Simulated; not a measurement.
**SiH₃+ (singlet): correlated methods under varied settings**

What do other methods and options give for SiH₃+ (singlet) at this geometry, and how long do they take?

Computed with an electronic-structure code, Gaussian basis. Level: the settings change from run to run.

19 further runs of the same task are left out: 5 for a known fault of the program, 8 that didn't finish, 6 set aside as unsound or not needed.

## (1) What is computed

The geometry is a PBE0/def2-TZVP stationary point (not a proven minimum).

4 atoms, charge 1, spin multiplicity 1.

Atoms are counted from 1 here; the program's logs count them from 0.

Bond lengths: Si1–H2 1.472 Å, Si1–H3 1.472 Å, Si1–H4 1.472 Å. Angles: H2–Si1–H3 120.0°, H2–Si1–H4 120.0°, H3–Si1–H4 120.0°.

## (2) CCSDT(Q) on UHF/6-31++G**

Input file in.yaml:

```yaml
crystal:
  periodic: [false, false, false]
  atoms:
    - {symbol: Si, position_ang: [0.000000, 0.000000, 0.000000]}
    - {symbol: H, position_ang: [1.471943, 0.014227, -0.000096]}
    - {symbol: H, position_ang: [-0.748293, 1.267623, -0.002905]}
    - {symbol: H, position_ang: [-0.723650, -1.281850, 0.003001]}
basis:
  gaussian: {orbitals: "6-31++G**"}
total_charge: 1
magnetization: {spin_polarized: true, initial_magnetization: 0}
correlation: {method: ccsdt_q, electrons: outside_noble_gas}
```

On the command line:

```console
dft run in.yaml --threads 1 --pin off --events-out ev --progress --plain --max-ram 2393MiB
```

Standard output:

```text
Functional definition: HF
  name "HF"
  cite "Fock, Z. Phys. 61, 126 (1930) doi:10.1007/BF01340294"
  parent pbe
  exchange = exact_x
  correlation = 0
669 factors; integrals over basis functions are off by at most 1.3e-7 eV
mean field evaluation 1: about -7900.0487 eV, gradient 5.7e0 eV
mean field evaluation 2: about -7900.0540 eV, gradient 5.7e0 eV
mean field evaluation 4: about -7900.3941 eV, gradient 1.1e-1 eV
mean field evaluation 8: about -7900.3942 eV, gradient 4.8e-6 eV
mean field -7900.39422768 eV, -290.3341327877 hartree, gradient 4.8e-6 eV, S^2 0.000000; 0 other end points of the search recorded, 0 dependent functions left out
5 core orbitals not correlated: weight in the atoms' cores, before any rotation towards them, 1.000 or more for the frozen orbitals, at most 0.000 for the correlated occupied ones
reference -7900.39422768 eV, -290.3341327877 hartree; 3, 3 occupied and 33, 33 virtual orbitals, 669 factors
second order -2.18718108 eV of doubles, -0.00000000 eV of singles
cycle   1  -2.60834719 eV  change   -4.2e-1 eV  update   4.8e-2
cycle   2  -2.81134080 eV  change   -2.0e-1 eV  update   1.9e-2
cycle   3  -2.81953170 eV  change   -8.2e-3 eV  update   4.6e-3
cycle   4  -2.82225292 eV  change   -2.7e-3 eV  update   1.6e-3
cycle   5  -2.82181812 eV  change    4.3e-4 eV  update   4.4e-4
cycle   6  -2.82175368 eV  change    6.4e-5 eV  update   1.4e-4
cycle   7  -2.82183833 eV  change   -8.5e-5 eV  update   4.2e-5
cycle   8  -2.82183694 eV  change    1.4e-6 eV  update   9.9e-6
cycle   9  -2.82183239 eV  change    4.6e-6 eV  update   2.2e-6
cycle  10  -2.82183226 eV  change    1.2e-7 eV  update   6.5e-7
perturbative correction -0.00085518 eV, -0.0000314275 hartree
Total energy: -7903.21691513 eV, -290.4378646382 hartree
```

Run time: 8 s. Hardware: 1 thread of Arm Neoverse V1, shared host.

From the report: ⟨S²⟩ of the determinant 0.000 (pure singlet: 0.00); correlation -2.8227 eV; T1 0.009; largest double amplitude 0.05.

## (3) CCSD(T)/x2c-TZVPPall

Edit in.yaml of step 2 so:

```diff
@@ -8,5 +8,9 @@
 basis:
-  gaussian: {orbitals: "6-31++G**"}
+  gaussian: {orbitals: x2c-TZVPPall}
 total_charge: 1
-magnetization: {spin_polarized: true, initial_magnetization: 0}
-correlation: {method: ccsdt_q, electrons: outside_noble_gas}
+magnetization: {spin_polarized: false}
+hamiltonian: {xc: {name: PBE}}
+correlation: {method: ccsd_t, electrons: outside_noble_gas}
+accuracy: high
+scf: {omitted_lower_state_checks: [cluster_reference]}
+output: {forces: true}
```

The command is unchanged.

Standard output, cut to the lines that bear on the results:

```text
Functional definition: PBE
  name "PBE"
  cite "Perdew, Burke & Ernzerhof, Phys. Rev. Lett. 77, 3865 (1996) doi:10.1103/PhysRevLett.77.3865"
  parent pbe
[...]
1328 factors; integrals over basis functions are off by at most 3.7e-9 eV
[...]
mean field -7929.00563027 eV, -291.3855824394 hartree, gradient 1.8e-8 eV, S^2 0.000000; 0 other end points of the search recorded, 0 dependent functions left out
5 core orbitals not correlated: weight in the atoms' cores, before any rotation towards them, 1.000 or more for the frozen orbitals, at most 0.000 for the correlated occupied ones
reference -7917.02654365 eV, -290.9453591259 hartree; 3, 3 occupied and 76, 76 virtual orbitals, 1328 factors
second order -2.91986404 eV of doubles, -0.20117645 eV of singles
cycle   1  -3.54719106 eV  change   -4.3e-1 eV  update   4.6e-2
[...]
cycle  18  -3.71792264 eV  change  -3.4e-10 eV  update  4.9e-10
perturbative correction -0.06678177 eV, -0.0024541847 hartree
[...]
Total energy: -7920.81124806 eV, -291.0844444475 hartree
Relativity: scalar
Atom 0 at     0.000000     0.000000     0.000000 Å, force     0.000002     0.000000    -0.000000 eV/Å
Atom 1 at     1.471943     0.014227    -0.000096 Å, force    -0.160290    -0.001549     0.000010 eV/Å
Atom 2 at    -0.748293     1.267623    -0.002905 Å, force     0.081486    -0.138038     0.000316 eV/Å
Atom 3 at    -0.723650    -1.281850     0.003001 Å, force     0.078802     0.139587    -0.000327 eV/Å
Dipole moment:     0.000000     0.000000     0.000000 e Å
Checks for a lower state left out: cluster_reference
```

It took 22 s on 1 thread of Arm Neoverse V1, shared host; peak memory 0.53 GiB.

From the report: correlation -3.7847 eV; T1 0.022; largest double amplitude 0.04. The orbitals are Kohn-Sham ones, so correlation energy and T1 don't compare with those on Hartree-Fock orbitals.

## (4) CCSDT(Q) on UHF/cc-pVDZ

Input file in.yaml:

```yaml
crystal:
  periodic: [false, false, false]
  atoms:
    - {symbol: Si, position_ang: [0.000000, 0.000000, 0.000000]}
    - {symbol: H, position_ang: [1.471943, 0.014227, -0.000096]}
    - {symbol: H, position_ang: [-0.748293, 1.267623, -0.002905]}
    - {symbol: H, position_ang: [-0.723650, -1.281850, 0.003001]}
basis:
  gaussian: {orbitals: cc-pVDZ}
total_charge: 1
magnetization: {spin_polarized: true, initial_magnetization: 0}
correlation: {method: ccsdt_q, electrons: valence}
accuracy: high
scf: {lower_state_search: full}
output: {forces: true}
```

Same command.

Standard output, cut to the lines that bear on the results:

```text
Functional definition: HF
  name "HF"
  cite "Fock, Z. Phys. 61, 126 (1930) doi:10.1007/BF01340294"
  parent pbe
[...]
695 factors; integrals over basis functions are off by at most 3.7e-9 eV
[...]
mean field -7900.73692497 eV, -290.3467266809 hartree, gradient 2.2e-8 eV, S^2 0.000000; 0 other end points of the search recorded, 0 dependent functions left out
5 core orbitals not correlated: weight in the atoms' cores, before any rotation towards them, 1.000 or more for the frozen orbitals, at most 0.000 for the correlated occupied ones
reference -7900.73692497 eV, -290.3467266809 hartree; 3, 3 occupied and 25, 25 virtual orbitals, 695 factors
second order -2.27572808 eV of doubles, -0.00000000 eV of singles
cycle   1  -2.76450155 eV  change   -4.9e-1 eV  update   5.2e-2
[...]
cycle  18  -3.00621256 eV  change   2.2e-10 eV  update  1.5e-10
perturbative correction -0.00101909 eV, -0.0000374509 hartree
[...]
Total energy: -7903.74415662 eV, -290.4572404057 hartree
Atom 0 at     0.000000     0.000000     0.000000 Å, force     0.000002     0.000000    -0.000000 eV/Å
Atom 1 at     1.471943     0.014227    -0.000096 Å, force     0.095895     0.000927    -0.000006 eV/Å
Atom 2 at    -0.748293     1.267623    -0.002905 Å, force    -0.048751     0.082585    -0.000189 eV/Å
Atom 3 at    -0.723650    -1.281850     0.003001 Å, force    -0.047145    -0.083512     0.000196 eV/Å
Dipole moment:     0.000000     0.000000    -0.000000 e Å
```

It took 25 s on 1 thread of Arm Neoverse V1, shared host; peak memory 0.49 GiB.

From the report: ⟨S²⟩ of the determinant 0.000 (pure singlet: 0.00); correlation -3.0072 eV; T1 0.009; largest double amplitude 0.05.

## (5) CCSDT on UHF/def2-SVPD

Edit in.yaml of step 4 so:

```diff
@@ -8,8 +8,7 @@
 basis:
-  gaussian: {orbitals: cc-pVDZ}
+  gaussian: {orbitals: def2-SVPD}
 total_charge: 1
 magnetization: {spin_polarized: true, initial_magnetization: 0}
-correlation: {method: ccsdt_q, electrons: valence}
-accuracy: high
-scf: {lower_state_search: full}
+correlation: {method: ccsdt, electrons: outside_noble_gas}
+scf: {omitted_lower_state_checks: [cluster_reference]}
 output: {forces: true}
```

The command is unchanged.

Standard output, cut to the lines that bear on the results:

```text
Functional definition: HF
  name "HF"
  cite "Fock, Z. Phys. 61, 126 (1930) doi:10.1007/BF01340294"
  parent pbe
[...]
752 factors; integrals over basis functions are off by at most 1.8e-7 eV
[...]
mean field -7898.32427714 eV, -290.2580635086 hartree, gradient 2.2e-6 eV, S^2 0.000000; 0 other end points of the search recorded, 0 dependent functions left out
5 core orbitals not correlated: weight in the atoms' cores, before any rotation towards them, 1.000 or more for the frozen orbitals, at most 0.000 for the correlated occupied ones
reference -7898.32427714 eV, -290.2580635086 hartree; 3, 3 occupied and 40, 40 virtual orbitals, 752 factors
second order -2.35290095 eV of doubles, -0.00000000 eV of singles
cycle   1  -2.84166106 eV  change   -4.9e-1 eV  update   5.2e-2
[...]
cycle  11  -3.08725003 eV  change   -2.9e-7 eV  update   3.4e-7
[...]
Total energy: -7901.41152718 eV, -290.3715178546 hartree
Atom 0 at     0.000000     0.000000     0.000000 Å, force     0.000002     0.000000    -0.000000 eV/Å
Atom 1 at     1.471943     0.014227    -0.000096 Å, force    -0.025415    -0.000246     0.000002 eV/Å
Atom 2 at    -0.748293     1.267623    -0.002905 Å, force     0.012919    -0.021885     0.000050 eV/Å
Atom 3 at    -0.723650    -1.281850     0.003001 Å, force     0.012494     0.022131    -0.000052 eV/Å
Dipole moment:     0.000000     0.000000     0.000000 e Å
Checks for a lower state left out: cluster_reference
```

It took 38 s on 1 thread of Arm Neoverse V1, shared host; peak memory 0.56 GiB.

From the report: ⟨S²⟩ of the determinant 0.000 (pure singlet: 0.00); correlation -3.0873 eV; T1 0.009; largest double amplitude 0.05.

## (6) All runs side by side

Where basis and cores are those of an earlier FCI/cc-pVDZ run (-7903.7444 eV), and the state is the same kind, the miss against it is given.

```
                                 level         correlated  functions  energy (eV)  from FCI (meV)  time
             CCSDT(Q) on UHF/6-31++G**  outside noble gas         41   -7903.2169                   8 s
CCSD(T)/x2c-TZVPPall (on PBE orbitals)  outside noble gas         84   -7920.8112                  22 s
               CCSDT(Q) on UHF/cc-pVDZ            valence         33   -7903.7442             0.3  25 s
                CCSDT on UHF/def2-SVPD  outside noble gas         48   -7901.4115                  38 s
```

## (7) Results

| quantity | value |
| --- | --- |
| runs | 4 |
| quickest | CCSDT(Q) on UHF/6-31++G**, 8 s |
| slowest | CCSDT on UHF/def2-SVPD, 38 s |

What this shows: Total energies in different bases, with other cores or another treatment of relativity can't be set against each other. CCSDT on UHF/def2-SVPD took 5 times as long as CCSDT(Q) on UHF/6-31++G**; the jobs differ in more than the method.
